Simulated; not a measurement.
### Question
RbBr (rock salt, Fm-3m) is relaxed with PBE in a plane-wave PAW code. What lattice parameters of the conventional cell result?

### Answer
a = 7.018 Å.

### Question
Is it a metal or does it have a gap at this level?

### Answer
A gap of 4.19 eV, direct.

Measured, for comparison: gap (eV) 7.20 [temperature not stated; as given in arXiv:cond-mat/9809176] against 4.19; a (Å) 6.822 [0 K or low temperature; as given in Klaus Doll, Hermann Stoll, Physical review. B, Condensed matter (1998), arXiv:cond-mat/9801031] against 7.018. The calculation is for a static lattice.

Symmetry was held in the PBE relaxation; phonons on a q-mesh show no instability. Scalar-relativistic: spin–orbit coupling is off unless named, which matters more the heavier the elements.

Potentials: the later of the program's two PAW sets.
